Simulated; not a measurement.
**SiH₄ (singlet): one geometry, many settings at distance H1–H2 along a hydrogen transfer = 1.209 Å**

What do other methods and options give for SiH₄ (singlet) at this geometry, and how long do they take?

The runs use an electronic-structure code, Gaussian basis; the settings change from run to run.

8 further runs of the same task are left out: 1 for a mislabelled method, 6 that didn't finish, 1 set aside as unsound or not needed.

## Step 1: The system

The geometry derives from fragments relaxed apart (PBE0/def2-TZVP) and kept rigid, so it is no stationary point. A hydrogen atom is moved between rigid fragments.

5 atoms, charge 0, spin multiplicity 1.

Atoms are counted from 1 here; the program's logs count them from 0.

Bond lengths: H2–Si3 1.625 Å, Si3–H4 1.526 Å, Si3–H5 1.526 Å. Angles: H2–Si3–H4 113.7°, H2–Si3–H5 113.7°, H4–Si3–H5 91.2°.

## Step 2: CASCI(2,4)/6-31G

in.yaml

```yaml
crystal:
  periodic: [false, false, false]
  atoms:
    - {symbol: H, position_ang: [-2.732487, 0.054876, 0.000000]}
    - {symbol: H, position_ang: [-1.523487, 0.054876, 0.000000]}
    - {symbol: Si, position_ang: [0.101513, 0.054876, 0.000000]}
    - {symbol: H, position_ang: [0.713693, -0.819409, 1.090012]}
    - {symbol: H, position_ang: [0.713693, -0.819409, -1.090012]}
basis:
  gaussian: {orbitals: 6-31G, fitting: {mean_field: def2-universal-jkfit}}
correlation: {active_space: {window: {electrons: 2, orbitals: 4}, fixed_orbitals: true, states: [{multiplicity: 1, weights: [1, 0.5, 0.5]}]}}
scf: {lower_state_search: light}
```

On the command line:

```
$ dft run in.yaml --threads 1 --pin off --events-out ev --progress --plain --max-ram 2393MiB
```

Standard output:

```text
Functional definition: HF
  name "HF"
  cite "Fock, Z. Phys. 61, 126 (1930) doi:10.1007/BF01340294"
  parent pbe
  exchange = exact_x
  correlation = 0
200 factors; integrals over basis functions are off by at most 1.0e-1 eV
mean field evaluation 1: about -7918.2833 eV, gradient 6.9e0 eV
mean field evaluation 2: about -7918.5803 eV, gradient 1.7e0 eV
mean field evaluation 4: about -7918.6058 eV, gradient 1.1e-1 eV
mean field -7918.60593324 eV, -291.0034006226 hartree, gradient 1.2e-6 eV, S^2 0.000000; 0 other end points of the search recorded, 0 dependent functions left out
reference -7918.60593324 eV, -291.0034006226 hartree; 9, 9 occupied and 12, 12 virtual orbitals, 200 factors
state -7919.29943980 eV, -291.0288865185 hartree
state -7915.50095514 eV, -290.8892947820 hartree
state -7914.00144159 eV, -290.8341886756 hartree
Total energy: -7917.02531908 eV, -290.9453141237 hartree
```

Run time: 0.06 s. Hardware: 1 thread of Arm Neoverse V2, shared host.

From the report: 10 determinants; active occupations (of the averaged states) 1.21, 0.74, 0.05, 0.00.

## Step 3: MP2 on RHF/def2-SVP

in.yaml

```yaml
crystal:
  periodic: [false, false, false]
  atoms:
    - {symbol: H, position_ang: [-2.732487, 0.054876, 0.000000]}
    - {symbol: H, position_ang: [-1.523487, 0.054876, 0.000000]}
    - {symbol: Si, position_ang: [0.101513, 0.054876, 0.000000]}
    - {symbol: H, position_ang: [0.713693, -0.819409, 1.090012]}
    - {symbol: H, position_ang: [0.713693, -0.819409, -1.090012]}
basis:
  gaussian: {orbitals: def2-SVP}
magnetization: {spin_polarized: false}
correlation: {method: mp2, electrons: outside_noble_gas}
accuracy: high
output: {forces: true}
```

Same command.

Standard output (excerpt; [...] marks lines left out):

```text
Functional definition: HF
  name "HF"
  cite "Fock, Z. Phys. 61, 126 (1930) doi:10.1007/BF01340294"
  parent pbe
[...]
716 factors; integrals over basis functions are off by at most 3.9e-9 eV
[...]
mean field -7917.58685632 eV, -290.9659502366 hartree, gradient 1.3e-8 eV, S^2 0.000000; 0 other end points of the search recorded, 0 dependent functions left out; unrestricted orbitals would lower it
[...]
unrestricted determinant -7918.75071886 eV, -291.0087213963 hartree, S^2 0.9020
5 core orbitals not correlated: weight in the atoms' cores, before any rotation towards them, 1.000 or more for the frozen orbitals, at most 0.000 for the correlated occupied ones
reference -7917.58685632 eV, -290.9659502366 hartree; 4, 4 occupied and 29, 29 virtual orbitals, 716 factors
second order -3.65694392 eV of doubles, -0.00000000 eV of singles
[...]
Total energy: -7921.24380024 eV, -291.1003404469 hartree
Atom 0 at    -2.732487     0.054876     0.000000 Å, force     2.519889    -0.526733    -0.000000 eV/Å
Atom 1 at    -1.523487     0.054876     0.000000 Å, force    -3.321524     0.652338     0.000000 eV/Å
Atom 2 at     0.101513     0.054876     0.000000 Å, force     1.632899    -0.605939    -0.000000 eV/Å
Atom 3 at     0.713693    -0.819409     1.090012 Å, force    -0.415632     0.240167     0.025599 eV/Å
Atom 4 at     0.713693    -0.819409    -1.090012 Å, force    -0.415632     0.240167    -0.025599 eV/Å
Dipole moment:     0.064625     0.030689     0.000000 e Å
```

It took 0.51 s on 1 thread of Arm Neoverse V2, shared host.

## Step 4: MP2 on RHF/def2-TZVP

Edit in.yaml of step 3 so:

```diff
@@ -9,6 +9,4 @@
 basis:
-  gaussian: {orbitals: def2-SVP}
+  gaussian: {orbitals: def2-TZVP}
 magnetization: {spin_polarized: false}
-correlation: {method: mp2, electrons: outside_noble_gas}
-accuracy: high
-output: {forces: true}
+correlation: {method: mp2, electrons: valence}
```

The command is unchanged.

Standard output (excerpt; [...] marks lines left out):

```text
Functional definition: HF
  name "HF"
  cite "Fock, Z. Phys. 61, 126 (1930) doi:10.1007/BF01340294"
  parent pbe
[...]
420 factors; integrals over basis functions are off by at most 8.9e-4 eV
[...]
mean field -7920.38805131 eV, -291.0688922539 hartree, gradient 2.5e-6 eV, S^2 0.000000; 0 other end points of the search recorded, 0 dependent functions left out; unrestricted orbitals would lower it
[...]
unrestricted determinant -7921.55214325 eV, -291.1116718434 hartree, S^2 0.9040
5 core orbitals not correlated: weight in the atoms' cores, before any rotation towards them, 1.000 or more for the frozen orbitals, at most 0.000 for the correlated occupied ones
reference -7920.38805131 eV, -291.0688922539 hartree; 4, 4 occupied and 52, 52 virtual orbitals, 420 factors
second order -4.11027880 eV of doubles, -0.00000000 eV of singles
Total energy: -7924.49833012 eV, -291.2199422139 hartree
```

Run time: 0.33 s. Hardware: 1 thread of Arm Neoverse V2, shared host.

## Step 5: BCCD(T) on RHF/def2-SVPD

Edit in.yaml of step 4 so:

```diff
@@ -9,4 +9,5 @@
 basis:
-  gaussian: {orbitals: def2-TZVP}
+  gaussian: {orbitals: def2-SVPD}
 magnetization: {spin_polarized: false}
-correlation: {method: mp2, electrons: valence}
+correlation: {method: bccd_t, electrons: all, diis_vectors: 1}
+accuracy: high
```

Launched as before.

Standard output (excerpt; [...] marks lines left out):

```text
Functional definition: HF
  name "HF"
  cite "Fock, Z. Phys. 61, 126 (1930) doi:10.1007/BF01340294"
  parent pbe
[...]
1050 factors; integrals over basis functions are off by at most 3.4e-9 eV
[...]
mean field -7917.66237905 eV, -290.9687256459 hartree, gradient 2.1e-8 eV, S^2 0.000000; 0 other end points of the search recorded, 0 dependent functions left out; unrestricted orbitals would lower it
unrestricted determinant -7918.82756353 eV, -291.0115453856 hartree, S^2 0.9044
reference -7917.66237905 eV, -290.9687256459 hartree; 9, 9 occupied and 47, 47 virtual orbitals, 1050 factors
second order -4.16273584 eV of doubles, -0.00000000 eV of singles
cycle   1  -4.89663533 eV  change   -7.3e-1 eV  update   9.4e-2
[...]
cycle  48  -5.35217168 eV  change   3.3e-10 eV  update  5.2e-10
perturbative correction -0.23138639 eV, -0.0085032929 hartree
Total energy: -7923.24593712 eV, -291.1739176202 hartree
```

Wall time 4.9 s (1 thread of Arm Neoverse V2, shared host).

From the report: correlation -5.5836 eV; largest double amplitude 0.28.

## Step 6: MP2 on RHF/def2-mTZVP

Edit in.yaml of step 5 so:

```diff
@@ -9,5 +9,4 @@
 basis:
-  gaussian: {orbitals: def2-SVPD}
+  gaussian: {orbitals: def2-mTZVP}
 magnetization: {spin_polarized: false}
-correlation: {method: bccd_t, electrons: all, diis_vectors: 1}
-accuracy: high
+correlation: {method: mp2, electrons: outside_noble_gas}
```

Launched as before.

Standard output (excerpt; [...] marks lines left out):

```text
Functional definition: HF
  name "HF"
  cite "Fock, Z. Phys. 61, 126 (1930) doi:10.1007/BF01340294"
  parent pbe
[...]
329 factors; integrals over basis functions are off by at most 6.4e-4 eV
[...]
mean field -7920.03954403 eV, -291.0560848475 hartree, gradient 2.5e-6 eV, S^2 0.000000; 0 other end points of the search recorded, 0 dependent functions left out; unrestricted orbitals would lower it
[...]
unrestricted determinant -7921.17309947 eV, -291.0977422414 hartree, S^2 0.8977
5 core orbitals not correlated: weight in the atoms' cores, before any rotation towards them, 1.000 or more for the frozen orbitals, at most 0.000 for the correlated occupied ones
reference -7920.03954403 eV, -291.0560848475 hartree; 4, 4 occupied and 25, 25 virtual orbitals, 329 factors
second order -2.84155788 eV of doubles, -0.00000000 eV of singles
Total energy: -7922.88110191 eV, -291.1605101734 hartree
```

Wall time 0.15 s (1 thread of Arm Neoverse V2, shared host).

## Step 7: CISD/aug-cc-pVDZ

Edit in.yaml of step 6 so:

```diff
@@ -9,4 +9,4 @@
 basis:
-  gaussian: {orbitals: def2-mTZVP}
-magnetization: {spin_polarized: false}
-correlation: {method: mp2, electrons: outside_noble_gas}
+  gaussian: {orbitals: aug-cc-pVDZ}
+hamiltonian: {pseudopotentials: {relativity: none}}
+correlation: {active_space: {ras: {orbitals: [4, 0, 54], electrons: 8, max_holes: 2, max_particles: 2}, fixed_orbitals: true}}
```

Same command.

Standard output:

```text
Functional definition: HF
  name "HF"
  cite "Fock, Z. Phys. 61, 126 (1930) doi:10.1007/BF01340294"
  parent pbe
  exchange = exact_x
  correlation = 0
614 factors; integrals over basis functions are off by at most 1.4e-3 eV
mean field evaluation 1: about -7919.6393 eV, gradient 8.5e0 eV
mean field evaluation 2: about -7919.6393 eV, gradient 8.5e0 eV
mean field evaluation 4: about -7920.1641 eV, gradient 5.5e-1 eV
mean field evaluation 8: about -7920.1671 eV, gradient 2.5e-4 eV
mean field -7920.16707332 eV, -291.0607714624 hartree, gradient 2.9e-6 eV, S^2 0.000000; 0 other end points of the search recorded, 0 dependent functions left out
reference -7920.16707332 eV, -291.0607714624 hartree; 9, 9 occupied and 54, 54 virtual orbitals, 614 factors
state -7924.83592650 eV, -291.2323486521 hartree
Total energy: -7924.83592650 eV, -291.2323486521 hartree
```

Wall time 1.3 s (1 thread of Arm Neoverse V2, shared host).

From the report: 32,675 determinants.

## Step 8: All runs side by side

```tsv
level	correlated	functions	energy (eV)	time
CASCI(2,4)/6-31G (mean of several states)		21	-7917.0253	0.06 s
MP2 on RHF/def2-SVP	outside noble gas	38	-7921.2438	0.51 s
MP2 on RHF/def2-TZVP	valence	61	-7924.4983	0.33 s
BCCD(T) on RHF/def2-SVPD	all	56	-7923.2459	4.9 s
MP2 on RHF/def2-mTZVP	outside noble gas	34	-7922.8811	0.15 s
CISD/aug-cc-pVDZ	outside noble gas	63	-7924.8359	1.3 s
```

## Step 9: Results

```
quantity                                              value
    runs                                                  6
quickest  CASCI(2,4)/6-31G (mean of several states), 0.06 s
 slowest                    BCCD(T) on RHF/def2-SVPD, 4.9 s
```

In words: Total energies in different bases, with other cores or another treatment of relativity can't be set against each other. BCCD(T) on RHF/def2-SVPD took 82 times as long as CASCI(2,4)/6-31G (mean of several states); the jobs differ in more than the method.
